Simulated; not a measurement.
Energy of cubic BN less that of hexagonal BN, by level of theory

No measured value is used here.

```json
[
 {"level (code)": "LDA", "value (meV/atom)": "-61"},
 {"level (code)": "PBE", "value (meV/atom)": "77"},
 {"level (code)": "PBEsol", "value (meV/atom)": "?"},
 {"level (code)": "PBE-D3(BJ)", "value (meV/atom)": "-4"},
 {"level (code)": "PBE-D4", "value (meV/atom)": "-14"},
 {"level (code)": "rVV10", "value (meV/atom)": "93"},
 {"level (code)": "r²SCAN", "value (meV/atom)": "?"},
 {"level (code)": "r²SCAN-D4", "value (meV/atom)": "?"},
 {"level (code)": "r²SCAN+rVV10", "value (meV/atom)": "22"},
 {"level (code)": "HSE06", "value (meV/atom)": "41"},
 {"level (code)": "PBE0", "value (meV/atom)": "36"}
]
```

**Question.** Some entries are withheld; supply them.

**Answer.** 
- PBEsol, value (meV/atom): -29
- r²SCAN, value (meV/atom): 59
- r²SCAN-D4, value (meV/atom): 29

Published values of wave-function and many-body methods: -13 meV/atom (published RPA value, static; Nikaido et al. (2022), arXiv:2111.12390). Such methods disagree on the sign: fixed-node diffusion Monte Carlo in the same paper puts hexagonal BN lower.

Values are at the level's own equilibrium cell; PBE0 at the r²SCAN cell. The program's density-functional and Hartree–Fock values are scalar-relativistic unless marked +SOC, with PAW data made under PBE.
